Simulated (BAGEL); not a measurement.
# CH3N (methanimine) at B3LYP/cc-pVTZ (density fitting with qzvpp-jkfit)

Aim: the energy change on altering one bond length of CH3N (methanimine) at B3LYP/cc-pVTZ (density fitting with qzvpp-jkfit), from 2 runs. 

The calculation is run with BAGEL 1.2.2.

1 further run of the same task is left out (set aside as unsound or not needed). Runs told in other sessions of the task aren't counted.

**The experiment to reproduce.**

NIST CCCBDB quotes, for the gas: dipole moment 2 D.

The runs below are set against these values where they give the same quantity.

**1. The structure to begin with**

The species is CH3N (5 atoms), meant as a singlet with charge 0. As SMILES, `C=N`. Geometry: relaxed at PBE0-D4/def2-TZVP.

Bond lengths: C1–N2 1.261 Å, C1–H3 1.096 Å, C1–H4 1.092 Å, N2–H5 1.021 Å. Angles: C1–N2–H5 111.0°, N2–C1–H3 124.9°, N2–C1–H4 118.8°, H3–C1–H4 116.3°.

**2. The energy at B3LYP/cc-pVTZ (density fitting with qzvpp-jkfit)**

File calc.json:

```json
{ "bagel" : [

{
  "title" : "molecule",
  "basis" : "cc-pvtz.json",
  "df_basis" : "qzvpp-jkfit",
  "angstrom" : true,
  "geometry" : [
    { "atom" : "C", "xyz" : [      -0.037200,      -0.386500,       0.038000 ] },
    { "atom" : "N", "xyz" : [       0.623200,       0.654300,      -0.225900 ] },
    { "atom" : "H", "xyz" : [      -1.090200,      -0.400600,       0.342700 ] },
    { "atom" : "H", "xyz" : [       0.457500,      -1.356900,      -0.036200 ] },
    { "atom" : "H", "xyz" : [       0.046700,       1.489800,      -0.118600 ] }
  ]
},

{ "title" : "ks", "xc_func" : "b3lyp" },

{ "title" : "print", "file" : "orbitals.molden", "orbitals" : true }

]}
```

The basis set cc-pVTZ is read from a file made from the Basis Set Exchange's data (not shown).

Run with:

```sh
BAGEL_NUM_THREADS=1 BAGEL calc.json > calc.out
```

What it wrote:

```text
* using 1 threads per process

  ===============================================================
  ===============================================================

  *** Geometry ***

  { "atom" : "C", "xyz" : [     -0.070298,     -0.730379,      0.071810 ] },
  { "atom" : "N", "xyz" : [      1.177677,      1.236448,     -0.426889 ] },
  { "atom" : "H", "xyz" : [     -2.060179,     -0.757024,      0.647609 ] },
  { "atom" : "H", "xyz" : [      0.864550,     -2.564169,     -0.068408 ] },
  { "atom" : "H", "xyz" : [      0.088250,      2.815314,     -0.224122 ] },

  Number of auxiliary basis functions:      206

  Since a DF basis is specified, we compute 2- and 3-index integrals:
    o Being stored without compression. Storage requirement is 0.017 GB

  Number of basis functions:      102
  Number of electrons      :       16

    * METHOD: MOLECULE                             0.07

  *** Kohn-Sham DFT ***

    * Removing 7318 points whose weight is below 1.00e-10
    * Grid points: 67212

  === Nuclear Repulsion ===
    33.0519171854

       - DIIS with orbital gradients will be used.

  === KS iteration (b3lyp / cc-pvtz.json) ===
      0        -72.39996079          0.12926796           0.19
      1        -77.01324658          0.12865447           0.19
      2        -77.79431067          0.14468821           0.19
      3        -93.15088192          0.06834426           0.19
      4        -93.24413820          0.07038671           0.19
      5        -94.07381607          0.04532472           0.19
      6        -94.35999768          0.03327867           0.19
      7        -94.66237756          0.00465646           0.19
      8        -94.66925556          0.00091300           0.19
      9        -94.66936552          0.00052287           0.19
     10        -94.66941849          0.00008891           0.19
     11        -94.66942033          0.00001659           0.19
     12        -94.66942038          0.00000207           0.19
     13        -94.66942038          0.00000041           0.19
     14        -94.66942038          0.00000007           0.19
     15        -94.66942038          0.00000001           0.19
    * SCF iteration converged.

    * Permanent dipole moment:
           (    0.711772,     0.152942,    -0.216068) a.u.

    * METHOD: KS                                   3.41

    * METHOD: PRINT                                0.03

  ===============================================================
```

Run time: 3.9 s. Hardware: 1 thread of Arm Neoverse V1, shared host; peak memory 0.32 GiB.

**3. The distorted shape, same level**

File job.json:

```json
{ "bagel" : [

{
  "title" : "molecule",
  "basis" : "cc-pvtz.json",
  "df_basis" : "qzvpp-jkfit",
  "angstrom" : true,
  "geometry" : [
    { "atom" : "C", "xyz" : [      -0.235299,      -0.698706,       0.117161 ] },
    { "atom" : "N", "xyz" : [       0.623200,       0.654300,      -0.225900 ] },
    { "atom" : "H", "xyz" : [      -1.288299,      -0.712806,       0.421861 ] },
    { "atom" : "H", "xyz" : [       0.259401,      -1.669106,       0.042961 ] },
    { "atom" : "H", "xyz" : [       0.046700,       1.489800,      -0.118600 ] }
  ]
},

{
  "title" : "ks",
  "xc_func" : "b3lyp"
},

{
  "title" : "print",
  "file" : "orbitals.molden",
  "orbitals" : true
}

]}
```

The basis set cc-pVTZ is read from a file made from the Basis Set Exchange's data (not shown).

Run with:

```sh
BAGEL_NUM_THREADS=1 BAGEL job.json > job.out
```

What it wrote:

```text
* using 1 threads per process

  ===============================================================
  ===============================================================

  *** Geometry ***

  { "atom" : "C", "xyz" : [     -0.444651,     -1.320363,      0.221402 ] },
  { "atom" : "N", "xyz" : [      1.177677,      1.236448,     -0.426889 ] },
  { "atom" : "H", "xyz" : [     -2.434532,     -1.347008,      0.797202 ] },
  { "atom" : "H", "xyz" : [      0.490197,     -3.154153,      0.081185 ] },
  { "atom" : "H", "xyz" : [      0.088250,      2.815314,     -0.224122 ] },

  Number of auxiliary basis functions:      206

  Since a DF basis is specified, we compute 2- and 3-index integrals:
    o Being stored without compression. Storage requirement is 0.017 GB

  Number of basis functions:      102
  Number of electrons      :       16

    * METHOD: MOLECULE                             0.07

  *** Kohn-Sham DFT ***

    * Removing 6681 points whose weight is below 1.00e-10
    * Grid points: 67849

  === Nuclear Repulsion ===
    28.1642360056

       - DIIS with orbital gradients will be used.

  === KS iteration (b3lyp / cc-pvtz.json) ===
      0        -74.18694908          0.10378921           0.19
      1        -77.88044778          0.11278160           0.19
      2        -77.31572001          0.13726810           0.19
      3        -93.28867005          0.06359492           0.19
      4        -93.05238823          0.06163253           0.20
      5        -93.65240099          0.04978802           0.20
      6        -94.07994052          0.03757859           0.20
      7        -93.86699686          0.04951753           0.20
      8        -94.57328189          0.00253055           0.19
      9        -94.57498709          0.00194338           0.19
     10        -94.57588418          0.00033757           0.19
     11        -94.57587923          0.00038133           0.19
     12        -94.57591151          0.00009663           0.19
     13        -94.57591360          0.00002791           0.20
     14        -94.57591379          0.00000143           0.19
     15        -94.57591379          0.00000022           0.19
     16        -94.57591379          0.00000002           0.19
     17        -94.57591379          0.00000002           0.19
     18        -94.57591379          0.00000000           0.20
    * SCF iteration converged.

    * Permanent dipole moment:
           (    0.791528,     0.316361,    -0.250602) a.u.

    * METHOD: KS                                   4.04

    * METHOD: PRINT                                0.03

  ===============================================================
```

It took 4.5 s on 1 thread of Arm Neoverse V1, shared host; peak memory 0.32 GiB.

**4. Outcome**

At B3LYP/cc-pVTZ (density fitting with qzvpp-jkfit):

| quantity | value |
| --- | --- |
| first shape: total energy | -94.66942 Eh |
| first shape: dipole moment | 1.93 D |
| first shape: HOMO energy | -7.49 eV |
| first shape: LUMO energy | -0.62 eV |
| first shape: HOMO–LUMO gap | 6.87 eV |
| distorted shape: total energy | -94.57591 Eh |
| distorted shape: dipole moment | 2.26 D |
| distorted shape: HOMO energy | -7.61 eV |
| distorted shape: LUMO energy | -2.67 eV |
| distorted shape: HOMO–LUMO gap | 4.95 eV |
| energy change with the C1–N2 bond stretched from 1.261 to 1.639 Å | 2.544 eV |

With the C1–N2 bond stretched from 1.261 to 1.639 Å the energy rises by 2.54 eV (59 kcal/mol). The first shape isn't relaxed at this level, so the change isn't measured from a minimum. Experiment gives 2.00 D for the dipole moment (NIST CCCBDB), so the computed value is 0.07 D (3 %) too low.
